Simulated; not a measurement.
**Data sheet: Mg (DFT)**

Mg:
Space group P6₃/mmc (No. 194); a = b = 3.2285 Å, c = 5.1468 Å, α = β = 90.00°, γ = 120.00°

```tsv
atom	site	symmetry	x	y	z
Mg	2c	-6m2	0.3333	0.6667	0.2500
```

Space group P6_3/mmc (No. 194), hcp (Mg type); conventional cell a = 3.228 Å, b = 3.228 Å, c = 5.147 Å, α = 90.00°, β = 90.00°, γ = 120.00°.

Method: plane-wave PAW r²SCAN+D4. Geometry: relaxed at this level of theory. Other levels are named where they apply.

**Cell and energy**

- Volume per atom: 23.23 Å³
- Density: 1.74 g/cm³

**Electronic structure**

- Electronic character = metallic (no gap)
- Density of states at the Fermi level = 0.36 states/eV per atom (mean over ±0.08 eV)

Measured values beside these (the calculation is for a static lattice, so differences also hold thermal and zero-point effects unless the basis says static lattice):

| quantity | measured | r²SCAN+D4 | basis and source |
|---|---|---|---|
| V (Å³/atom) | 22.65 | 23.23 | static lattice; 0 K; as given in K. Lejaeghere, V. Van Speybroeck, G. Van Oost et al., Critical reviews in solid state and materials sciences (2013), arXiv:1204.2733 |

The r²SCAN+D4 relaxation kept the symmetry of its start. The pairwise dispersion correction was not fitted to metals. Axis ratios of metals converge slowly with the k-mesh, so a and c are less sure than the volume.

Potentials: the later of the program's two PAW sets.
